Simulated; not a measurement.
In DFT-LDA with PAW potentials, Sn in the diamond structure (Fd-3m) relaxes to a = 6.474 Å. Sn has 4 nearest neighbours from 2.80 Å (tetrahedral).

Electronic character: metallic (no gap).

Measured, for comparison: gap (eV) 0.00 [temperature not stated; as given in arXiv:1807.05623] against 0.00 (no spin–orbit coupling); a (Å) 6.477 [static lattice; 0 K; as given in Daniel Mejia-Rodriguez, S. B. Trickey, Physical review. B. (2018), arXiv:1807.09216] against 6.474. The calculation is for a static lattice.

This is a known low-temperature phase of the composition, computed here at zero pressure and temperature. The LDA relaxation kept the symmetry of its start; its stability against distortions is not shown here. Scalar-relativistic: spin–orbit coupling is off unless named, which matters more the heavier the elements.

Potentials: the later of the program's two PAW sets.
